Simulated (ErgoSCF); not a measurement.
**CO (carbon monoxide), run twice**

Aim: a single-point energy of CO (carbon monoxide) at KT1/pcseg-1.

Program for the calculation: ErgoSCF 3.8.

2 further runs of the same task are left out: 2 set aside as unsound or not needed.

**What was measured.**

From NIST CCCBDB, for the gas: dipole moment 0.11 D.

The runs below are set against these values where they give the same quantity.

## (1) The system as given

CO: 2 atoms, total charge 0, spin state singlet. SMILES: `[C-]#[O+]`. The shape is that of a PBE0-D4/def2-TZVP optimisation.

Bond lengths: C1–O2 1.123 Å.

## (2) Try one

input.ego

```
# CO
set_nthreads(1)
molecule_inline
C    0.90687957  -0.29309652   0.46714030
O   -0.90687957   0.29309652  -0.46714030
EOF
tmpdir = "."
basis = "pcseg-1"
XC.type = "HiCu"
scf.max_number_of_iterations = 2
scf.output_mulliken_pop = 1
run "KT1"
```

The basis set pcseg-1 is read from a file made from the Basis Set Exchange's data (not shown).

The run is started by

```sh
$ ergo input.ego
```

Output:

```text
INMA ERGO version 3.8
INMA reading input from file input.ego
INMA C (charge=6.0) 0.906880 -0.293097 0.467140
INMA O (charge=8.0) -0.906880 0.293097 -0.467140
INMA  basis := pcseg-1
INMA Basis really set to pcseg-1
INMA  type := HiCu
INMA  max_number_of_iterations := 2
INMA  output_mulliken_pop := 1
INMA running KT1
INDF      This is a DFT calculation of type: KT1
INDF Weighted mixed functional:
INDF                       VWN:    1.00000
INDF                        KT:   -0.00600
INDF                    Slater:    1.00000
INMA Running KT1
INSC SCF_general constructor, number of basis functions: 28
INSC Min internuclear distance:      2.12279 a.u.  =      1.12333 Angstrom
INSC Max internuclear distance:      2.12279 a.u.  =      1.12333 Angstrom
INSC Euclidean norm of overlap matrix =          3.20591810842  (acc 1.49e-08)
INSC Euclidean norm of invCholFactor after truncation =          6.27085100417
INSC Beginning of SCF cycle 1
INDF Analytical integral over starting box: 14.0000000000000017763568
INDF Electrons:  13.9999943  -4e-07: xc energy -8.180052 (serial)
INSC nuclearEnergy, energy_2el, energy = 22.611783, 44.119909, -52.657535
INSC Energy   1 =        -52.65753546984
INSC maxabs FDS-SDF is     5.66
INDE PURIFICATION CONVERGED after 32 iterations
INDE E(LUMO) - E(HOMO) >=          0.14704362141 =          4.00126079621 eV
INDE E(LUMO) - E(HOMO) <=          0.16449864392 =          4.47623615806 eV
INSC Beginning of SCF cycle 2
INDF Electrons:  13.9999711  -2e-06: xc energy -17.737478 (serial)
INSC nuclearEnergy, energy_2el, energy = 22.611783, 79.236910, -109.034017
INSC Energy   2 =       -109.03401656386
INSC maxabs FDS-SDF is     1.35
TISC Main SCF loop took      0.53 usr cpu s       0.03 sys cpu s       0.56 wall s
INSC SCF: dipole_moment_x [atomic units] =       3.31574561
INSC SCF: dipole_moment_y [atomic units] =      -1.07162889
INSC SCF: dipole_moment_z [atomic units] =       1.70802290
INSC Sum of Mulliken charges (electrons):      14.0000000
INSC Mulliken charge of atom 0 =       1.7498154
INSC Mulliken charge of atom 1 =      -1.7498154
INSC Sum of Mulliken atomic charges:       0.0000000
```

The script printed:

```text
Inline main molecule with 2 atoms.
```

Wall time 0.9 s (1 thread of Arm Neoverse V2, shared host).

## (3) Reading the log

No converged result was reached.

What is wrong: the iteration cap is too low for convergence. To mend it: raise the iteration cap from 2.

## (4) Try two

run.inp

```
# single point, CO
set_nthreads(1)
molecule_inline
C  0.90687957 -0.29309652 0.46714030
O  -0.90687957 0.29309652 -0.46714030
EOF
scf.max_number_of_iterations = 150
XC.type = "HiCu"
scf.output_mulliken_pop = 1
tmpdir = "."
basis = "pcseg-1"
run "KT1"
```

The basis set pcseg-1 is read from a file made from the Basis Set Exchange's data (not shown).

The run is started by

```sh
$ ergo run.inp
```

Output:

```text
[...]
INDF Weighted mixed functional:
[...]
INSC Energy   1 =        -52.65753546984
[...]
INDE PURIFICATION CONVERGED after 32 iterations
[...]
INDE PURIFICATION CONVERGED after 36 iterations
[...]
INDE PURIFICATION CONVERGED after 28 iterations
[...]
INDE PURIFICATION CONVERGED after 28 iterations
[...]
INDE E(LUMO) - E(HOMO) <=          0.33566355376 =          9.13387065385 eV
[...]
INSC Energy  28 =       -114.58227375733  ( diff     -0.000000000000028 )
[...]
RESC CONVERGED after  28 iterations.
RESC FINAL ENERGY:       -114.58227375733
[...]
INSC SCF: dipole_moment_x [atomic units] =      -0.03579036
INSC SCF: dipole_moment_y [atomic units] =       0.01156505
INSC SCF: dipole_moment_z [atomic units] =      -0.01843761
[...]
```

Run time: 3.9 s. Hardware: 1 thread of Arm Neoverse V2, shared host.

## (5) Summary of results

At KT1/pcseg-1:

```
     quantity          value
 total energy  -114.58227 Eh
dipole moment         0.11 D
```

**Reading.** The measured dipole moment is 0.11 D (NIST CCCBDB); the computed value is within 0.01 D.
